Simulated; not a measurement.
# MgHF (singlet): one geometry, many settings at scale of all distances = 1.315

Aim: run MgHF (singlet) at one geometry under a spread of methods and options, and see what each costs and gives.

The runs use an electronic-structure code, Gaussian basis; the settings change from run to run.

31 further runs of the same task are left out: 13 for a known fault of the program, 13 that didn't finish, 5 set aside as unsound or not needed.

### 1 What is computed

The geometry derives from a PBE0/def2-TZVP stationary point (not a proven minimum). All distances are scaled together.

3 atoms, charge 0, spin multiplicity 1.

Atoms are counted from 1 here; the program's logs count them from 0.

Bond lengths: F1–Mg2 2.309 Å.

### 2 CASSCF(8,7)/STO-3G

File in.yaml:

```yaml
crystal:
  periodic: [false, false, false]
  atoms:
    - {symbol: F, position_ang: [0.000000, 0.000000, 2.279027]}
    - {symbol: Mg, position_ang: [0.000000, 0.000000, -0.029851]}
    - {symbol: H, position_ang: [0.000000, 0.000000, -2.249176]}
basis:
  gaussian: {orbitals: STO-3G}
correlation: {active_space: {window: {electrons: 8, orbitals: 7}}}
output: {forces: true}
```

The run is started by

```bash
dft run in.yaml --threads 1 --pin off --events-out ev --progress --plain --max-ram 2393MiB
```

Standard output:

```text
Functional definition: HF
  name "HF"
  cite "Fock, Z. Phys. 61, 126 (1930) doi:10.1007/BF01340294"
  parent pbe
  exchange = exact_x
  correlation = 0
161 factors; integrals over basis functions are off by at most 1.5e-4 eV
mean field evaluation 1: about -8037.2800 eV, gradient 2.0e1 eV
mean field evaluation 2: about -8037.2833 eV, gradient 2.0e1 eV
mean field evaluation 4: about -8040.7338 eV, gradient 1.9e0 eV
mean field evaluation 8: about -8040.7549 eV, gradient 1.4e-3 eV
mean field -8040.75487523 eV, -295.4922914454 hartree, gradient 4.9e-6 eV, S^2 0.000000; 0 other end points of the search recorded, 0 dependent functions left out
reference -8040.75487523 eV, -295.4922914454 hartree; 11, 11 occupied and 4, 4 virtual orbitals, 161 factors
state -8043.49472680 eV, -295.5929791333 hartree
the calculation of the forces begins
Total energy: -8043.49472680 eV, -295.5929791333 hartree
Atom 0 at     0.000000     0.000000     2.279027 Å, force    -0.000000    -0.000000    -4.648563 eV/Å
Atom 1 at     0.000000     0.000000    -0.029851 Å, force     0.000000     0.000000     0.549939 eV/Å
Atom 2 at     0.000000     0.000000    -2.249176 Å, force     0.000000    -0.000000     4.098624 eV/Å
Dipole moment:    -0.000000     0.000000     0.063804 e Å
```

Wall time 2.3 s (1 thread of Arm Neoverse V2, shared host).

From the report: 1,225 determinants; active occupations 2.00, 2.00, 1.92, 1.77, 0.25, 0.05, 0.01.

### 3 CASSCF(6,3)/STO-3G

in.yaml, as its differences from that of step 2:

```diff
@@ -8,3 +8,3 @@
   gaussian: {orbitals: STO-3G}
-correlation: {active_space: {window: {electrons: 8, orbitals: 7}}}
+correlation: {active_space: {window: {electrons: 6, orbitals: 3}}}
 output: {forces: true}
```

Same command.

Standard output (excerpt; [...] marks lines left out):

```text
Functional definition: HF
  name "HF"
  cite "Fock, Z. Phys. 61, 126 (1930) doi:10.1007/BF01340294"
  parent pbe
[...]
161 factors; integrals over basis functions are off by at most 1.5e-4 eV
[...]
mean field -8040.75487523 eV, -295.4922914454 hartree, gradient 4.9e-6 eV, S^2 0.000000; 0 other end points of the search recorded, 0 dependent functions left out
reference -8040.75487523 eV, -295.4922914454 hartree; 11, 11 occupied and 4, 4 virtual orbitals, 161 factors
state -8040.75487523 eV, -295.4922914454 hartree
[...]
Total energy: -8040.75487523 eV, -295.4922914454 hartree
Atom 0 at     0.000000     0.000000     2.279027 Å, force    -0.000000     0.000000    -7.571309 eV/Å
Atom 1 at     0.000000     0.000000    -0.029851 Å, force     0.000000    -0.000000     1.843731 eV/Å
Atom 2 at     0.000000     0.000000    -2.249176 Å, force    -0.000000     0.000000     5.727579 eV/Å
Dipole moment:    -0.000000     0.000000    -0.153645 e Å
```

It took 0.09 s on 1 thread of Arm Neoverse V2, shared host.

From the report: 1 determinant; active occupations 2.00, 2.00, 2.00. With so small a space the active step adds no correlation: the energy is the mean field's.

### 4 CISD/aug-cc-pVDZ

in.yaml, as its differences from that of step 3:

```diff
@@ -7,4 +7,3 @@
 basis:
-  gaussian: {orbitals: STO-3G}
-correlation: {active_space: {window: {electrons: 6, orbitals: 3}}}
-output: {forces: true}
+  gaussian: {orbitals: aug-cc-pVDZ}
+correlation: {active_space: {ras: {orbitals: [9, 0, 48], electrons: 18, max_holes: 2, max_particles: 2}, fixed_orbitals: true}}
```

Same command.

Standard output:

```text
Functional definition: HF
  name "HF"
  cite "Fock, Z. Phys. 61, 126 (1930) doi:10.1007/BF01340294"
  parent pbe
  exchange = exact_x
  correlation = 0
555 factors; integrals over basis functions are off by at most 5.5e-4 eV
mean field evaluation 1: about -8149.4786 eV, gradient 3.7e1 eV
mean field evaluation 2: about -8149.4796 eV, gradient 3.7e1 eV
mean field evaluation 4: about -8152.5912 eV, gradient 1.9e0 eV
mean field evaluation 8: about -8152.6233 eV, gradient 1.0e-1 eV
mean field -8152.62343818 eV, -299.6033853063 hartree, gradient 1.2e-6 eV, S^2 0.000000; 0 other end points of the search recorded, 0 dependent functions left out
reference -8152.62343818 eV, -299.6033853063 hartree; 11, 11 occupied and 48, 48 virtual orbitals, 555 factors
state -8159.69583894 eV, -299.8632912405 hartree
Total energy: -8159.69583894 eV, -299.8632912405 hartree
```

Run time: 4.2 s. Hardware: 1 thread of Arm Neoverse V2, shared host.

From the report: 72,459 determinants.

### 5 BCCD(T) on UHF/6-31G

File in.yaml:

```yaml
crystal:
  periodic: [false, false, false]
  atoms:
    - {symbol: F, position_ang: [0.000000, 0.000000, 2.279027]}
    - {symbol: Mg, position_ang: [0.000000, 0.000000, -0.029851]}
    - {symbol: H, position_ang: [0.000000, 0.000000, -2.249176]}
basis:
  gaussian: {orbitals: 6-31G}
magnetization: {spin_polarized: true, initial_magnetization: 0}
correlation: {method: bccd_t, electrons: all}
scf: {lower_state_search: off}
```

The command is unchanged.

Standard output (excerpt; [...] marks lines left out):

```text
Functional definition: HF
  name "HF"
  cite "Fock, Z. Phys. 61, 126 (1930) doi:10.1007/BF01340294"
  parent pbe
[...]
240 factors; integrals over basis functions are off by at most 3.7e-4 eV
[...]
mean field -8151.02926263 eV, -299.5448004356 hartree, gradient 2.5e-6 eV, S^2 0.000000; 0 other end points of the search recorded, 0 dependent functions left out
reference -8151.02926263 eV, -299.5448004356 hartree; 11, 11 occupied and 13, 13 virtual orbitals, 240 factors
second order -4.41877029 eV of doubles, -0.00000000 eV of singles
cycle   1  -4.31478562 eV  change    1.0e-1 eV  update   1.1e-1
[...]
cycle  11  -4.65799514 eV  change    1.2e-5 eV  update   1.4e-5
perturbative correction -0.11829072 eV, -0.0043471039 hartree
Total energy: -8155.80554849 eV, -299.7203257035 hartree
Checks for a lower state left out: stability, starts, cluster_reference, orbital_swaps, neighbouring_geometries, increment
```

Wall time 0.57 s (1 thread of Arm Neoverse V2, shared host).

From the report: ⟨S²⟩ of the determinant 0.000 (pure singlet: 0.00); correlation -4.7763 eV; largest double amplitude 0.14.

### 6 CCSD(T)/6-31G

in.yaml, as its differences from that of step 5:

```diff
@@ -9,3 +9,3 @@
 magnetization: {spin_polarized: true, initial_magnetization: 0}
-correlation: {method: bccd_t, electrons: all}
-scf: {lower_state_search: off}
+hamiltonian: {xc: {name: B3LYP}}
+correlation: {method: ccsd_t, electrons: outside_noble_gas}
```

The command is unchanged.

Standard output (excerpt; [...] marks lines left out):

```text
Functional definition: B3LYP
  name "B3LYP"
  cite "Stephens, Devlin, Chabalowski & Frisch, J. Phys. Chem. 98, 11623 (1994) doi:10.1021/j100096a001"
  cite "Becke, Phys. Rev. A 38, 3098 (1988) doi:10.1103/PhysRevA.38.3098"
  cite "Lee, Yang & Parr, Phys. Rev. B 37, 785 (1988) doi:10.1103/PhysRevB.37.785"
  cite "Vosko, Wilk & Nusair, Can. J. Phys. 58, 1200 (1980) doi:10.1139/p80-159"
[...]
240 factors; integrals over basis functions are off by at most 3.7e-4 eV
[...]
mean field -8176.09724166 eV, -300.4660316733 hartree, gradient 7.4e-7 eV, S^2 0.000000; 2 other end points of the search recorded, 0 dependent functions left out
6 core orbitals not correlated: weight in the atoms' cores, before any rotation towards them, 1.000 or more for the frozen orbitals, at most 0.000 for the correlated occupied ones
reference -8150.51371686 eV, -299.5258544779 hartree; 5, 5 occupied and 13, 13 virtual orbitals, 240 factors
second order -4.89852718 eV of doubles, -0.38193758 eV of singles
cycle   1  -4.46627206 eV  change    7.9e-1 eV  update   1.7e-1
[...]
cycle  11  -5.01238444 eV  change    7.9e-6 eV  update   9.1e-6
perturbative correction -0.14008041 eV, -0.0051478599 hartree
Total energy: -8155.66618171 eV, -299.7152040686 hartree
```

Run time: 1.3 s. Hardware: 1 thread of Arm Neoverse V2, shared host.

From the report: ⟨S²⟩ of the determinant 0.000 (pure singlet: 0.00); correlation -5.1525 eV; T1 0.019; largest double amplitude 0.14. The orbitals are Kohn-Sham ones, so correlation energy and T1 don't compare with those on Hartree-Fock orbitals.

### 7 CASSCF(10,6)/6-31G

File in.yaml:

```yaml
crystal:
  periodic: [false, false, false]
  atoms:
    - {symbol: F, position_ang: [0.000000, 0.000000, 2.279027]}
    - {symbol: Mg, position_ang: [0.000000, 0.000000, -0.029851]}
    - {symbol: H, position_ang: [0.000000, 0.000000, -2.249176]}
basis:
  gaussian: {orbitals: 6-31G}
correlation: {active_space: {window: {electrons: 10, orbitals: 6}, states: [{multiplicity: 1, weights: [1, 1, 1, 1]}, {multiplicity: 3, weights: [1]}]}}
scf: {lower_state_search: full}
```

The command is unchanged.

Standard output:

```text
Functional definition: HF
  name "HF"
  cite "Fock, Z. Phys. 61, 126 (1930) doi:10.1007/BF01340294"
  parent pbe
  exchange = exact_x
  correlation = 0
437 factors; integrals over basis functions are off by at most 1.2e-7 eV
mean field evaluation 1: about -8148.0321 eV, gradient 3.6e1 eV
mean field evaluation 2: about -8148.0393 eV, gradient 3.6e1 eV
mean field evaluation 4: about -8150.9947 eV, gradient 1.9e0 eV
mean field evaluation 8: about -8151.0290 eV, gradient 1.8e-1 eV
mean field -8151.02935095 eV, -299.5448036813 hartree, gradient 2.4e-6 eV, S^2 0.000000; 0 other end points of the search recorded, 0 dependent functions left out
reference -8151.02935095 eV, -299.5448036813 hartree; 11, 11 occupied and 13, 13 virtual orbitals, 437 factors
state -8150.20677176 eV, -299.5145744535 hartree
state -8147.73318384 eV, -299.4236717741 hartree
state -8147.73318384 eV, -299.4236717741 hartree
state -8145.97160024 eV, -299.3589347709 hartree
state -8147.83923108 eV, -299.4275689384 hartree
Total energy: -8147.89679415 eV, -299.4296843422 hartree
```

Run time: 0.48 s. Hardware: 1 thread of Arm Neoverse V2, shared host.

From the report: 36 determinants; active occupations (of the averaged states) 2.00, 1.91, 1.80, 1.80, 1.62, 0.88.

### 8 MP2 on UHF/6-31G*

File in.yaml:

```yaml
crystal:
  periodic: [false, false, false]
  atoms:
    - {symbol: F, position_ang: [0.000000, 0.000000, 2.279027]}
    - {symbol: Mg, position_ang: [0.000000, 0.000000, -0.029851]}
    - {symbol: H, position_ang: [0.000000, 0.000000, -2.249176]}
basis:
  gaussian: {orbitals: "6-31G*"}
magnetization: {spin_polarized: true, initial_magnetization: 0}
correlation: {method: mp2, electrons: outside_noble_gas}
output: {forces: true}
```

Launched as before.

Standard output (excerpt; [...] marks lines left out):

```text
Functional definition: HF
  name "HF"
  cite "Fock, Z. Phys. 61, 126 (1930) doi:10.1007/BF01340294"
  parent pbe
[...]
294 factors; integrals over basis functions are off by at most 3.4e-4 eV
[...]
mean field -8151.46871364 eV, -299.5609499622 hartree, gradient 2.6e-6 eV, S^2 0.005681; 6 other end points of the search recorded, 0 dependent functions left out
6 core orbitals not correlated: weight in the atoms' cores, before any rotation towards them, 1.000 or more for the frozen orbitals, at most 0.000 for the correlated occupied ones
reference -8151.46871364 eV, -299.5609499622 hartree; 5, 5 occupied and 25, 25 virtual orbitals, 294 factors
second order -5.92087044 eV of doubles, -0.00000000 eV of singles
[...]
Total energy: -8157.38958407 eV, -299.7785379374 hartree
Atom 0 at     0.000000     0.000000     2.279027 Å, force    -0.000000     0.000000    -4.363976 eV/Å
Atom 1 at     0.000000     0.000000    -0.029851 Å, force     0.000000    -0.000000     0.308338 eV/Å
Atom 2 at     0.000000     0.000000    -2.249176 Å, force     0.000000     0.000000     4.055638 eV/Å
Dipole moment:    -0.000000    -0.000000    -0.103830 e Å
```

Run time: 0.51 s. Hardware: 1 thread of Arm Neoverse V2, shared host.

From the report: ⟨S²⟩ of the determinant 0.006 (pure singlet: 0.00).

### 9 HF/pcseg-2

File in.yaml:

```yaml
crystal:
  periodic: [false, false, false]
  atoms:
    - {symbol: F, position_ang: [0.000000, 0.000000, 2.279027]}
    - {symbol: Mg, position_ang: [0.000000, 0.000000, -0.029851]}
    - {symbol: H, position_ang: [0.000000, 0.000000, -2.249176]}
basis:
  gaussian: {orbitals: pcseg-2}
magnetization: {spin_polarized: false}
hamiltonian: {xc: hf}
scf: {lower_state_search: off}
output: {orbitals: {seedname: orbitals}}
```

Launched as before.

Standard output:

```text
Functional definition: HF
  name "HF"
  cite "Fock, Z. Phys. 61, 126 (1930) doi:10.1007/BF01340294"
  parent pbe
  exchange = exact_x
  correlation = 0
these checks for a lower state are left out or cut short: stability, starts, cluster_reference, orbital_swaps, neighbouring_geometries, increment
477 factors; their error is unknown
mean field evaluation 1: about -8149.6993 eV, gradient 3.8e1 eV
mean field evaluation 2: about -8151.1496 eV, gradient 3.5e1 eV
mean field evaluation 4: about -8152.8187 eV, gradient 4.2e-1 eV
mean field evaluation 8: about -8153.0841 eV, gradient 2.2e-1 eV
mean field -8153.08418686 eV, -299.6203175081 hartree, gradient 1.8e-6 eV, S^2 0.000000; 0 other end points of the search recorded, 0 dependent functions left out
reference -8153.08418686 eV, -299.6203175081 hartree; 11, 11 occupied and 52, 52 virtual orbitals, 477 factors
Total energy: -8153.08418686 eV, -299.6203175081 hartree
Checks for a lower state left out: stability, starts, cluster_reference, orbital_swaps, neighbouring_geometries, increment
```

It took 0.15 s on 1 thread of Arm Neoverse V2, shared host.

### 10 CCSDT/6-31G

in.yaml, as its differences from that of step 9:

```diff
@@ -7,6 +7,6 @@
 basis:
-  gaussian: {orbitals: pcseg-2}
+  gaussian: {orbitals: 6-31G}
 magnetization: {spin_polarized: false}
-hamiltonian: {xc: hf}
-scf: {lower_state_search: off}
-output: {orbitals: {seedname: orbitals}}
+hamiltonian: {xc: {name: PBE}}
+correlation: {method: ccsdt, electrons: valence}
+output: {forces: true}
```

Same command.

Standard output (excerpt; [...] marks lines left out):

```text
Functional definition: PBE
  name "PBE"
  cite "Perdew, Burke & Ernzerhof, Phys. Rev. Lett. 77, 3865 (1996) doi:10.1103/PhysRevLett.77.3865"
  parent pbe
[...]
437 factors; integrals over basis functions are off by at most 1.2e-7 eV
[...]
mean field -8169.56470425 eV, -300.2259653514 hartree, gradient 3.5e-6 eV, S^2 0.000000; 0 other end points of the search recorded, 0 dependent functions left out
2 core orbitals not correlated: weight in the atoms' cores, before any rotation towards them, 1.000 or more for the frozen orbitals, at most 0.000 for the correlated occupied ones
reference -8150.15631247 eV, -299.5127201090 hartree; 9, 9 occupied and 13, 13 virtual orbitals, 437 factors
second order -5.24198119 eV of doubles, -0.74535329 eV of singles
cycle   1  -4.72496383 eV  change     1.2e0 eV  update   2.1e-1
[...]
cycle  19  -5.60215465 eV  change    6.2e-7 eV  update   6.2e-7
[...]
Total energy: -8155.75846712 eV, -299.7185954951 hartree
Atom 0 at     0.000000     0.000000     2.279027 Å, force    -0.000000    -0.000000    -3.554504 eV/Å
Atom 1 at     0.000000     0.000000    -0.029851 Å, force     0.000000     0.000000     1.736410 eV/Å
Atom 2 at     0.000000     0.000000    -2.249176 Å, force     0.000000    -0.000000     1.818094 eV/Å
Dipole moment:    -0.000000     0.000000    -0.615953 e Å
```

Run time: 6 s. Hardware: 1 thread of Arm Neoverse V2, shared host.

From the report: correlation -5.6022 eV; T1 0.024; largest double amplitude 0.15. The orbitals are Kohn-Sham ones, so correlation energy and T1 don't compare with those on Hartree-Fock orbitals.

### 11 All runs side by side

Where basis and cores are those of an earlier FCI/6-31G run (-8155.7195 eV), and the state is the same kind, the miss against it is given.

```tsv
level	correlated	functions	energy (eV)	from FCI (meV)	time
CASSCF(8,7)/STO-3G		15	-8043.4947		2.3 s
CASSCF(6,3)/STO-3G		15	-8040.7549		0.09 s
CISD/aug-cc-pVDZ	valence	59	-8159.6958		4.2 s
BCCD(T) on UHF/6-31G	all	24	-8155.8055		0.57 s
CCSD(T)/6-31G (on B3LYP orbitals)	outside noble gas	24	-8155.6662	53.3	1.3 s
CASSCF(10,6)/6-31G (mean of several states)		24	-8147.8968		0.48 s
MP2 on UHF/6-31G*	outside noble gas	36	-8157.3896		0.51 s
HF/pcseg-2		63	-8153.0842		0.15 s
CCSDT/6-31G (on PBE orbitals)	valence	24	-8155.7585		6 s
```

### 12 Results

| quantity | value |
| --- | --- |
| runs | 9 |
| quickest | CASSCF(6,3)/STO-3G, 0.09 s |
| slowest | CCSDT/6-31G (on PBE orbitals), 6 s |

**Reading.** Total energies in different bases, with other cores or another treatment of relativity can't be set against each other. CCSDT/6-31G (on PBE orbitals) took 67 times as long as CASSCF(6,3)/STO-3G; the jobs differ in more than the method. Cores frozen from Kohn-Sham orbitals shift the total energy.
